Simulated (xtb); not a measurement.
xtb input (GFN2-xTB):

```bash
xtb mol.xyz --gfn 2 --sp --chrg 0 --uhf 2
```
mol.xyz:
```
7

C     -1.13583782    -0.06819410     0.13933741
C      0.18743589     0.02668367    -0.49722896
C      1.40526575     0.07811656     0.01980987
H     -1.65962688    -0.97673083    -0.16819266
H     -1.75888267     0.79420336    -0.11057147
H     -1.02518812    -0.09763495     1.23477511
H      1.70251468     0.06052563     1.07247911
```

Output:

```
           -------------------------------------------------
          |                Calculation Setup                |
           -------------------------------------------------

           -------------------------------------------------
          |                 G F N 2 - x T B                 |
           -------------------------------------------------

        Reference                      10.1021/acs.jctc.8b01176
      * Hamiltonian:
        H0-scaling (s, p, d)           1.850000    2.230000    2.230000
        zeta-weighting                 0.500000
      * Dispersion:
        s8                             2.700000
        a1                             0.520000
        a2                             5.000000
        s9                             5.000000
      * Repulsion:
        kExp                           1.500000    1.000000
        rExp                           1.000000
      * Coulomb:
        alpha                          2.000000
        third order                    shell-resolved
        anisotropic                    true
        a3                             3.000000
        a5                             4.000000
        cn-shift                       1.200000
        cn-exp                         4.000000
        max-rad                        5.000000

          ...................................................
          :                      SETUP                      :
          :.................................................:
          :  # basis functions                  16          :
          :  # atomic orbitals                  16          :
          :  # shells                           10          :
          :  # electrons                        16          :
          :  max. iterations                   250          :
          :  Hamiltonian                  GFN2-xTB          :
          :  restarted?                      false          :
          :  GBSA solvation                  false          :
          :  PC potential                    false          :
          :  electronic temp.          300.0000000     K    :
          :  accuracy                    1.0000000          :
          :  -> integral cutoff          0.2500000E+02      :
          :  -> integral neglect         0.1000000E-07      :
          :  -> SCF convergence          0.1000000E-05 Eh   :
          :  -> wf. convergence          0.1000000E-03 e    :
          :  Broyden damping             0.4000000          :
          :  net charge                          0          :
          :  unpaired electrons                  2          :
          ...................................................

 iter      E             dE          RMSdq      gap      omega  full diag
   1     -8.3389154 -0.833892E+01  0.502E+00    2.64       0.0  T
   2     -8.3443605 -0.544505E-02  0.299E+00    2.66       1.0  T
   3     -8.3255275  0.188329E-01  0.189E+00    2.62       1.0  T
   4     -8.3472221 -0.216946E-01  0.304E-01    2.67       1.0  T
   5     -8.3475122 -0.290052E-03  0.918E-02    2.69       1.0  T
   6     -8.3475263 -0.140905E-04  0.507E-02    2.69       1.0  T
   7     -8.3475256  0.677834E-06  0.146E-02    2.69       2.6  T
   8     -8.3475268 -0.123027E-05  0.247E-03    2.69      15.3  T
   9     -8.3475269 -0.190141E-07  0.579E-04    2.69      65.3  T
  10     -8.3475269 -0.358719E-09  0.280E-04    2.69     134.8  T

   *** convergence criteria satisfied after 10 iterations ***

         #    Occupation            Energy/Eh            Energy/eV
      -------------------------------------------------------------
         1        2.0000           -0.6204026             -16.8820
       ...           ...                  ...                  ...
         3        2.0000           -0.5250150             -14.2864
         4        2.0000           -0.4963413             -13.5061
         5        2.0000           -0.4930381             -13.4162
         6        2.0000           -0.4815620             -13.1040
         7        2.0000           -0.3940714             -10.7232
         8        1.0000           -0.3718444             -10.1184
         9        1.0000           -0.2939904              -7.9999 (HOMO)
        10                         -0.1949701              -5.3054 (LUMO)
        11                          0.1504263               4.0933
        12                          0.1656902               4.5087
        13                          0.1845180               5.0210
        14                          0.2113767               5.7519
       ...                                ...                  ...
        16                          0.6385024              17.3745
      -------------------------------------------------------------
                  HL-Gap            0.0990203 Eh            2.6945 eV
             Fermi-level           -0.3137191 Eh           -8.5367 eV

 transition dipole moment (au) for excitation:           8           9
     X       Y       Z
   1.0782   0.0499   0.3226  total (au/Debye):    1.127   2.863
 dE (eV)             :    2.119
 oscillator strength :  0.93148E-01

 SCC (total)                   0 d,  0 h,  0 min,  0.007 sec
 SCC setup                      ...        0 min,  0.000 sec (  2.599%)
 Dispersion                     ...        0 min,  0.000 sec (  1.888%)
 classical contributions        ...        0 min,  0.000 sec (  0.622%)
 integral evaluation            ...        0 min,  0.001 sec ( 10.342%)
 iterations                     ...        0 min,  0.003 sec ( 52.429%)
 molecular gradient             ...        0 min,  0.001 sec ( 16.830%)
 printout                       ...        0 min,  0.001 sec ( 14.845%)

         :::::::::::::::::::::::::::::::::::::::::::::::::::::
         ::                     SUMMARY                     ::
         :::::::::::::::::::::::::::::::::::::::::::::::::::::
         :: total energy              -8.211651345685 Eh    ::
         :: gradient norm              0.040385446382 Eh/a0 ::
         :: HOMO-LUMO gap              2.694480697031 eV    ::
         ::.................................................::
         :: SCC energy                -8.347526697802 Eh    ::
         :: -> isotropic ES            0.001532058642 Eh    ::
         :: -> anisotropic ES          0.001938901479 Eh    ::
         :: -> anisotropic XC          0.007598426889 Eh    ::
         :: -> dispersion             -0.002265813091 Eh    ::
         :: repulsion energy           0.135875352116 Eh    ::
         :: add. restraining           0.000000000000 Eh    ::
         :: total charge              -0.000000000000 e     ::
         :::::::::::::::::::::::::::::::::::::::::::::::::::::

           -------------------------------------------------
          |                Property Printout                |
           -------------------------------------------------

    * Orbital Energies and Occupations

         #    Occupation            Energy/Eh            Energy/eV
      -------------------------------------------------------------
         1        2.0000           -0.6204026             -16.8820
         2        2.0000           -0.5900022             -16.0548
         3        2.0000           -0.5250150             -14.2864
         4        2.0000           -0.4963413             -13.5061
         5        2.0000           -0.4930381             -13.4162
         6        2.0000           -0.4815620             -13.1040
         7        2.0000           -0.3940714             -10.7232
         8        1.0000           -0.3718444             -10.1184
         9        1.0000           -0.2939904              -7.9999 (HOMO)
        10                         -0.1949701              -5.3054 (LUMO)
        11                          0.1504263               4.0933
Note: The following floating-point exceptions are signalling: IEEE_DENORMAL
normal termination of xtb
        12                          0.1656902               4.5087
        13                          0.1845180               5.0210
        14                          0.2113767               5.7519
        15                          0.2443179               6.6482
        16                          0.6385024              17.3745
      -------------------------------------------------------------
                  HL-Gap            0.0990203 Eh            2.6945 eV
             Fermi-level           -0.3137191 Eh           -8.5367 eV

     #   Z          covCN         q      C6AA      α(0)
     1   6 C        3.752    -0.087    22.214     6.721
     2   6 C        1.959    -0.049    32.398     9.192
     3   6 C        1.907    -0.100    33.877     9.400
     4   1 H        0.924     0.063     2.159     2.298
     5   1 H        0.924     0.063     2.159     2.298
     6   1 H        0.923     0.061     2.184     2.311
     7   1 H        0.924     0.048     2.349     2.397

 Mol. C6AA /au·bohr⁶  :        490.634246
 Mol. C8AA /au·bohr⁸  :      11625.105465
 Mol. α(0) /au        :         34.616174

Wiberg/Mayer (AO) data.
largest (>0.10) Wiberg bond orders for each atom

 ---------------------------------------------------------------------------
     #   Z sym  total        # sym  WBO       # sym  WBO       # sym  WBO
 ---------------------------------------------------------------------------
     1   6 C    3.990 --     2 C    1.065     5 H    0.956     4 H    0.956
                             6 H    0.924
     2   6 C    3.243 --     3 C    2.046     1 C    1.065
     3   6 C    3.117 --     2 C    2.046     7 H    0.921
     4   1 H    0.996 --     1 C    0.956
     5   1 H    0.996 --     1 C    0.956
     6   1 H    0.992 --     1 C    0.924
     7   1 H    0.990 --     3 C    0.921
 ---------------------------------------------------------------------------

Topologies differ in total number of bonds
Writing topology from bond orders to xtbtopo.mol

molecular dipole:
                 x           y           z       tot (Debye)
 q only:       -0.473      -0.034       0.226
   full:       -0.613      -0.051       0.524       2.054
molecular quadrupole (traceless):
                xx          xy          yy          xz          yz          zz
 q only:        0.514       0.039      -0.356       0.295       0.010      -0.159
  q+dip:        1.266       0.081      -1.237       1.820       0.063      -0.029
   full:        0.567       0.026      -0.594       1.203       0.047       0.028

           -------------------------------------------------
          | TOTAL ENERGY               -8.211651345685 Eh   |
          | GRADIENT NORM               0.040385446382 Eh/α |
          | HOMO-LUMO GAP               2.694480697031 eV   |
           -------------------------------------------------

------------------------------------------------------------------------
------------------------------------------------------------------------
 total:
 SCF:
```
